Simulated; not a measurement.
We consider zinc-blende ZnTe, described by PBEsol (PAW).

Settings: plane-wave cutoff 520 eV, 10×10×10 k mesh, Fermi–Dirac smearing 0.01 eV, scalar-relativistic PAW data made under PBE.

The direct gap at Γ against volume; x = 100 ln(V/27.898 Å³). One gap is withheld.

```tsv
V (Å³/atom)	x	gap (eV)
26.224	-6.19	1.542
26.782	-4.08	1.437
27.340	-2.02	1.336
27.898	0.00	1.240
28.456	1.98	1.147
29.014	3.92	1.058
29.571	5.82	?
```

Task: Fit a straight line to the rows shown, give the volume deformation potential and predict the withheld gap.

Result: Means of the 6 rows: x̄ = -1.065, ȳ = 1.2933 eV. Σ(x − x̄)(y − ȳ) = -3.4238 and Σ(x − x̄)² = 71.524, so the slope is -0.0479 eV per unit of x, and dE_g/d ln V = -4.8 eV. At x = 5.82: 1.2933 + (-0.0479) × (5.82 − (-1.065)) = 0.964 eV. The run gives 0.972 eV, 0.008 eV above the line, as the curve bends the same way over all rows.

Measured, for comparison: band gap 2.43 eV (zero-point renormalisation of 40 meV (experimental, the table's column) added back here, direct; inputs from Miglio et al. (2020), arXiv:2011.12765).

Spin–orbit coupling is not included; with these elements it can move the gap by several tenths of an eV or more.

The program is an electronic-structure code.
